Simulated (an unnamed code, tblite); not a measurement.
# The cluster Te2Pt: spin-state energies by level, part 3 of 3

Is the singlet the ground state of the cluster Te2Pt? Other spin states are computed and compared level by level.

unnamed code, Gaussian basis; as each input shows. Earlier steps stand in the parts before.

**27. Quintet, B2PLYP/def2-TZVP**

File in.yaml:

```yaml
crystal:
  periodic: [false, false, false]
  atoms:
    - {symbol: Pt, position_ang: [-0.281351, -1.414641, -0.358191]}
    - {symbol: Te, position_ang: [-0.776410, 0.640577, 1.163052]}
    - {symbol: Te, position_ang: [1.057771, 0.774064, -0.804851]}
basis:
  gaussian: {orbitals: def2-TZVP, initial_orbitals: start.molden}
magnetization: {spin_polarized: true, initial_magnetization: 4}
hamiltonian: {xc: {name: B2PLYP}}
scf: {omitted_lower_state_checks: [starts]}
```

Launch:

```console
$ dft run in.yaml --threads 2 --pin off --events-out ev --progress --plain --max-ram 4352MiB
```

The program printed, cut to the lines that bear on the results:

```text
Functional definition: B2PLYP
  name "B2PLYP"
  cite "Grimme, J. Chem. Phys. 124, 034108 (2006) doi:10.1063/1.2148954"
  cite "Becke, Phys. Rev. A 38, 3098 (1988) doi:10.1103/PhysRevA.38.3098"
  cite "Lee, Yang & Parr, Phys. Rev. B 37, 785 (1988) doi:10.1103/PhysRevB.37.785"
[...]
1336 factors; integrals over basis functions are off by at most 6.1e-4 eV
[...]
mean field -17807.76041697 eV, -654.4231247902 hartree, gradient 5.0e-6 eV, S^2 6.053763; 0 other end points of the search recorded, 0 dependent functions left out
8 core orbitals not correlated: weight in the atoms' cores, before any rotation towards them, 1.000 or more for the frozen orbitals, at most 0.000 for the correlated occupied ones
reference -17807.76053965 eV, -654.4231292985 hartree; 27, 23 occupied and 105, 109 virtual orbitals, 1336 factors
second order -43.02226431 eV of doubles, -0.00000000 eV of singles
Total energy: -17819.37655102 eV, -654.8500098426 hartree
Checks for a lower state left out: starts
```

Run time: 12 s. Hardware: 2 threads of Arm Neoverse V2, shared host; peak memory 0.55 GiB.

Report: ⟨S²⟩ 6.054 (pure: 6.00).

**28. Quintet, LC-ωPBE/def2-TZVP**

Edit in.yaml of step 27 so:

```diff
@@ -9,3 +9,4 @@
 magnetization: {spin_polarized: true, initial_magnetization: 4}
-hamiltonian: {xc: {name: B2PLYP}}
+hamiltonian: {xc: {name: LC-wPBE}}
 scf: {omitted_lower_state_checks: [starts]}
+output: {orbitals: {seedname: orbitals}}
```

Same command.

The program printed, cut to the lines that bear on the results:

```text
Functional definition: LC-wPBE
  name "LC-wPBE"
  cite "Vydrov & Scuseria, J. Chem. Phys. 125, 234109 (2006) doi:10.1063/1.2409292"
  cite "Heyd & Scuseria, J. Chem. Phys. 120, 7274 (2004) doi:10.1063/1.1668634"
  cite "Ernzerhof & Perdew, J. Chem. Phys. 109, 3313 (1998) doi:10.1063/1.476928"
  cite "Perdew, Burke & Ernzerhof, Phys. Rev. Lett. 77, 3865 (1996) doi:10.1103/PhysRevLett.77.3865"
  parent pbe
[...]
1168 factors; their error is unknown
302 factors; integrals over basis functions are off by at most 1.1e-4 eV
[...]
mean field -17835.77580314 eV, -655.4526712422 hartree, gradient 8.3e-6 eV, S^2 6.067355; 0 other end points of the search recorded, 0 dependent functions left out
reference -17835.77580314 eV, -655.4526712424 hartree; 35, 31 occupied and 105, 109 virtual orbitals, 1168 factors
Total energy: -17835.77580314 eV, -655.4526712424 hartree
Checks for a lower state left out: starts
```

Run time: 13 s. Hardware: 2 threads of Arm Neoverse V2, shared host.

HOMO -7.14 eV, LUMO -2.02 eV (over both spins); ⟨S²⟩ 6.067 (pure: 6.00).

**29. Quintet, MP2/def2-TZVP**

Edit in.yaml of step 28 so:

```diff
@@ -9,3 +9,3 @@
 magnetization: {spin_polarized: true, initial_magnetization: 4}
-hamiltonian: {xc: {name: LC-wPBE}}
+correlation: {method: mp2}
 scf: {omitted_lower_state_checks: [starts]}
```

Launched as before.

The program printed, cut to the lines that bear on the results:

```text
Functional definition: HF
  name "HF"
  cite "Fock, Z. Phys. 61, 126 (1930) doi:10.1007/BF01340294"
  parent pbe
[...]
1336 factors; integrals over basis functions are off by at most 6.1e-4 eV
[...]
mean field -17753.93344182 eV, -652.4450199385 hartree, gradient 2.3e-8 eV, S^2 6.134745; 1 other end points of the search recorded, 0 dependent functions left out
8 core orbitals not correlated: weight in the atoms' cores, before any rotation towards them, 1.000 or more for the frozen orbitals, at most 0.000 for the correlated occupied ones
reference -17753.93344182 eV, -652.4450199385 hartree; 27, 23 occupied and 105, 109 virtual orbitals, 1336 factors
second order -35.73238806 eV of doubles, -0.00000000 eV of singles
Total energy: -17789.66582988 eV, -653.7581609794 hartree
Checks for a lower state left out: starts
```

It took 19 s on 2 threads of Arm Neoverse V2, shared host.

Report: Hartree-Fock HOMO -7.02 eV, LUMO -0.92 eV (over both spins); ⟨S²⟩ 6.135 (pure: 6.00).

**30. Quintet, RPA/def2-TZVP**

Edit in.yaml of step 29 so:

```diff
@@ -9,4 +9,4 @@
 magnetization: {spin_polarized: true, initial_magnetization: 4}
-correlation: {method: mp2}
+hamiltonian: {xc: pbe}
+correlation: {method: rpa}
 scf: {omitted_lower_state_checks: [starts]}
-output: {orbitals: {seedname: orbitals}}
```

Same command.

The program printed, cut to the lines that bear on the results:

```text
Functional definition: PBE
  name "PBE"
  cite "Perdew, Burke & Ernzerhof, Phys. Rev. Lett. 77, 3865 (1996) doi:10.1103/PhysRevLett.77.3865"
  parent pbe
[...]
1336 factors; integrals over basis functions are off by at most 6.1e-4 eV
[...]
mean field -17835.47846480 eV, -655.4417442597 hartree, gradient 1.8e-6 eV, S^2 6.009830; 0 other end points of the search recorded, 0 dependent functions left out
8 core orbitals not correlated: weight in the atoms' cores, before any rotation towards them, 1.000 or more for the frozen orbitals, at most 0.000 for the correlated occupied ones
reference -17751.71934953 eV, -652.3636535477 hartree; 27, 23 occupied and 105, 109 virtual orbitals, 1336 factors
Total energy: -17798.04775018 eV, -654.0661908691 hartree
Checks for a lower state left out: starts
```

It took 8.5 s on 2 threads of Arm Neoverse V2, shared host.

⟨S²⟩ 6.010 (pure: 6.00).

**31. Fields of the quintet**

The fields below are evaluated on a grid from the run's orbitals.

Frontier orbitals at PBE0-D4/def2-TZVP (alpha spin), with the share of their density that lies nearest to each atom:

| orbital | energy (eV) | lies on |
| --- | --- | --- |
| HOMO | -4.88 | Pt1 74 %; Te2, Te3 about 13 % each |
| LUMO | -2.56 | Te2, Te3 about 46 % each; Pt1 9 % |

ELF in a plane through or near 3 of the atoms.

Ten even steps from ' ' (0.00) to '@' (0.80):
```
                  ..::--==++++==--::..                  
              ..::--==++********++==--::..              
            ..::----==++++****++++==----::..            
            ..::------====++++====------::..            
            ..::--------==**##++--------::..            
            ..::----==**%%@@@@%%**==----::..            
            ....--==++%%%%....@@%%++==--..              
        ..::::::----==++%%@@@@%%++==----::::::..        
    ..::==**####****++====++++====++**######**==::..    
    ::==##%%%%**======++==----==++==--==**%%%%##==::    
  ..--++%%%%**====++==--==++++==--==**++--**%%%%++--..  
  ..--**%%##==**##..@@++--****--++%%++##**==##%%**--..  
  ..--**%%##==++####%%==--####====%%##%%++==##%%**--..  
    ::++%%@@##==========**####**==--==--==##%%%%++::    
    ..==**%%@@@@@@%%%%%%##++++##%%%%%%%%@@@@%%**==..    
      ::==**%%@@@@@@%%**==----==**%%@@@@@@%%**==::      
        ..--++******++--::....::--++******++--..        
            ..::::::....        ..::::::::..            
                                                        
                                                        
```
The map spans 7.9 Å across and 8.2 Å up, centred on the molecule. Atoms in the plane (x, y in Å): Pt1 (0.0, 1.5), Te2 (-1.3, -0.7), Te3 (1.3, -0.7).

On the surface of density 0.002 e/bohr³ the electrostatic potential runs from -0.67 V near Pt1 to 1.23 V near Te3.

The spin density lies nearest to Pt1 49 %; Te2, Te3 about 26 % each.

**32. Quintet less singlet**

The singlet's energies are those of its earlier runs, whose logs aren't repeated here.

| level | quintet less singlet (kJ/mol) | time |
| --- | --- | --- |
| GFN1-xTB | +393.7 | – |
| GFN2-xTB | +392.5 | – |
| HF/def2-TZVP | +42.3 |  |
| PBE-D4/def2-TZVP† | +116.8 | 7.1 s |
| r2SCAN-D4/def2-TZVP† | +94.6 | 14 s |
| PBE0-D4/def2-TZVP | +127.5 | 18 s |
| BHLYP-D4/def2-TZVP | +133.0 | 15 s |
| LC-ωPBE/def2-TZVP | +129.7 | 20 s |
| ωB97X-V/def2-TZVP | +159.1 | 69 s |
| ωB97M-V/def2-TZVP | +154.9 | 99 s |
| B2PLYP/def2-TZVP | +144.8 | 18 s |
| MP2/def2-TZVP | +195.5 | 22 s |

Times add the two runs. † marks a level with a doubtful state (flagged, unstable, out of aufbau order, or strongly spin-contaminated); such levels are left out of the summary. Tight binding without a spin term can't rank spin states.

**33. Broken-symmetry singlet at the fixed geometry, first pass, PBE0-D4/def2-SVP**

File in.yaml:

```yaml
crystal:
  periodic: [false, false, false]
  atoms:
    - {symbol: Pt, position_ang: [-0.273256, -1.373897, -0.347865]}
    - {symbol: Te, position_ang: [-0.778526, 0.620336, 1.155812]}
    - {symbol: Te, position_ang: [1.051792, 0.753561, -0.807937]}
basis:
  gaussian: {orbitals: def2-SVP}
magnetization: {spin_polarized: true, initial_magnetization: 0}
hamiltonian: {xc: pbe0, dispersion: d4}
output: {orbitals: {seedname: orbitals}}
```

The command is unchanged.

The program printed, cut to the lines that bear on the results:

```text
Functional definition: PBE0
  name "PBE0"
  cite "Adamo & Barone, J. Chem. Phys. 110, 6158 (1999) doi:10.1063/1.478522"
  cite "Perdew, Burke & Ernzerhof, Phys. Rev. Lett. 77, 3865 (1996) doi:10.1103/PhysRevLett.77.3865"
  parent pbe
[...]
992 factors; integrals over basis functions are off by at most 2.3e-4 eV
[...]
mean field -17835.17173735 eV, -655.4304722342 hartree, gradient 3.8e-6 eV, S^2 0.882013; 20 other end points of the search recorded, 0 dependent functions left out
reference -17835.17176126 eV, -655.4304731128 hartree; 33, 33 occupied and 51, 51 virtual orbitals, 992 factors
Total energy: -17835.31461656 eV, -655.4357229480 hartree
```

It took 36 s on 2 threads of Arm Neoverse V2, shared host.

From the report: HOMO -5.60 eV, LUMO -3.60 eV (over both spins); ⟨S²⟩ 0.882 (pure: 0.00); the next solution that the search met lies 0.048 eV higher. Doubts: broken-symmetry state.

**34. Broken-symmetry singlet at the fixed geometry, PBE0-D4/def2-TZVP**

Edit in.yaml of step 33 so:

```diff
@@ -7,3 +7,3 @@
 basis:
-  gaussian: {orbitals: def2-SVP}
+  gaussian: {orbitals: def2-TZVP, initial_orbitals: start.molden}
 magnetization: {spin_polarized: true, initial_magnetization: 0}
```

Launched as before.

The program printed, cut to the lines that bear on the results:

```text
Functional definition: PBE0
  name "PBE0"
  cite "Adamo & Barone, J. Chem. Phys. 110, 6158 (1999) doi:10.1063/1.478522"
  cite "Perdew, Burke & Ernzerhof, Phys. Rev. Lett. 77, 3865 (1996) doi:10.1103/PhysRevLett.77.3865"
  parent pbe
[...]
1290 factors; their error is unknown
[...]
mean field -17836.13732499 eV, -655.4659569251 hartree, gradient 9.0e-6 eV, S^2 0.884242; 21 other end points of the search recorded, 0 dependent functions left out
reference -17836.13734944 eV, -655.4659578237 hartree; 33, 33 occupied and 107, 107 virtual orbitals, 1290 factors
Total energy: -17836.28020473 eV, -655.4712076590 hartree
```

Run time: 83 s. Hardware: 2 threads of Arm Neoverse V2, shared host; peak memory 0.74 GiB.

HOMO -5.61 eV, LUMO -3.59 eV (over both spins); ⟨S²⟩ 0.884 (pure: 0.00); the next solution that the search met lies 0.044 eV higher. Doubts: broken-symmetry state.

**35. Broken-symmetry singlet at the fixed geometry, PBE-D4/def2-TZVP**

Edit in.yaml of step 34 so:

```diff
@@ -9,3 +9,4 @@
 magnetization: {spin_polarized: true, initial_magnetization: 0}
-hamiltonian: {xc: pbe0, dispersion: d4}
+hamiltonian: {xc: pbe, dispersion: d4}
+scf: {omitted_lower_state_checks: [starts]}
 output: {orbitals: {seedname: orbitals}}
```

Same command.

The program printed, cut to the lines that bear on the results:

```text
Functional definition: PBE
  name "PBE"
  cite "Perdew, Burke & Ernzerhof, Phys. Rev. Lett. 77, 3865 (1996) doi:10.1103/PhysRevLett.77.3865"
  parent pbe
[...]
1168 factors; their error is unknown
[...]
mean field -17836.94310491 eV, -655.4955687912 hartree, gradient 1.9e-6 eV, S^2 0.959973; 0 other end points of the search recorded, 0 dependent functions left out
reference -17836.94313697 eV, -655.4955699693 hartree; 33, 33 occupied and 107, 107 virtual orbitals, 1168 factors
Total energy: -17837.11186550 eV, -655.5017706283 hartree
Checks for a lower state left out: starts
```

It took 8.5 s on 2 threads of Arm Neoverse V2, shared host.

HOMO -4.68 eV, LUMO -4.26 eV (over both spins); ⟨S²⟩ 0.960 (pure: 0.00). Doubts: broken-symmetry state.

**36. Broken-symmetry singlet at the fixed geometry, r2SCAN-D4/def2-TZVP**

Edit in.yaml of step 35 so:

```diff
@@ -9,3 +9,3 @@
 magnetization: {spin_polarized: true, initial_magnetization: 0}
-hamiltonian: {xc: pbe, dispersion: d4}
+hamiltonian: {xc: r2scan, dispersion: d4}
 scf: {omitted_lower_state_checks: [starts]}
```

The command is unchanged.

The program printed, cut to the lines that bear on the results:

```text
Functional definition: r2SCAN
  name "r2SCAN"
  cite "Furness, Kaplan, Ning, Perdew & Sun, J. Phys. Chem. Lett. 11, 8208 (2020) doi:10.1021/acs.jpclett.0c02405"
  cite "Furness, Kaplan, Ning, Perdew & Sun, J. Phys. Chem. Lett. 11, 9248 (2020) doi:10.1021/acs.jpclett.0c03077"
  parent r2scan
[...]
1168 factors; their error is unknown
[...]
mean field -17842.96851404 eV, -655.7169984923 hartree, gradient 5.8e-6 eV, S^2 0.977677; 0 other end points of the search recorded, 0 dependent functions left out
reference -17842.96852893 eV, -655.7169990398 hartree; 33, 33 occupied and 107, 107 virtual orbitals, 1168 factors
Total energy: -17842.99643054 eV, -655.7180244051 hartree
Checks for a lower state left out: starts
```

It took 21 s on 2 threads of Arm Neoverse V2, shared host.

HOMO -4.92 eV, LUMO -4.16 eV (over both spins); ⟨S²⟩ 0.978 (pure: 0.00). Doubts: broken-symmetry state.

**37. Broken-symmetry singlet less singlet**

The singlet's energies are those of its earlier runs, whose logs aren't repeated here.

| level | broken-symmetry singlet less singlet (kJ/mol) | time |
| --- | --- | --- |
| PBE-D4/def2-TZVP† | -24.5 | 12 s |
| r2SCAN-D4/def2-TZVP† | -28.8 | 25 s |
| PBE0-D4/def2-TZVP | -18.2 | 88 s |

Times add the two runs; a level without a time comes out of a correlated run. † marks a level with a doubtful state (flagged, unstable, out of aufbau order, or strongly spin-contaminated); such levels are left out of the summary.

**38. What came out**

What follows sums up all 3 parts.

```
                                        quantity                                        value
  triplet less singlet, functionals in def2-TZVP    -29.8 (PBE0-D4) to -10.4 kJ/mol (ωB97X-V)
mean metal-ligand distance, triplet less singlet                                     -0.048 Å
  quintet less singlet, functionals in def2-TZVP  +127.5 (PBE0-D4) to +159.1 kJ/mol (ωB97X-V)
mean metal-ligand distance, quintet less singlet                                     +0.056 Å
                         broken-symmetry singlet  ⟨S²⟩ up to 0.88, lowering up to 18.2 kJ/mol
```

**Reading.** All functionals put the triplet below the singlet, over a spread of 19.4 kJ/mol. The singlet here is a closed shell; an open-shell singlet can lie lower (see the broken-symmetry run). All functionals put the quintet above the singlet, over a spread of 31.6 kJ/mol. The checks for a lower quintet were left out, so another state of that spin may lie lower. Letting the spins differ lowers the singlet by up to 18.2 kJ/mol (⟨S²⟩ 0.88): the closed shell isn't stable on every level. These are electronic energies, without zero-point motion, entropy or surroundings. Spin-orbit coupling is left out too; for so heavy a metal it can shift spin gaps by tenths of an eV.
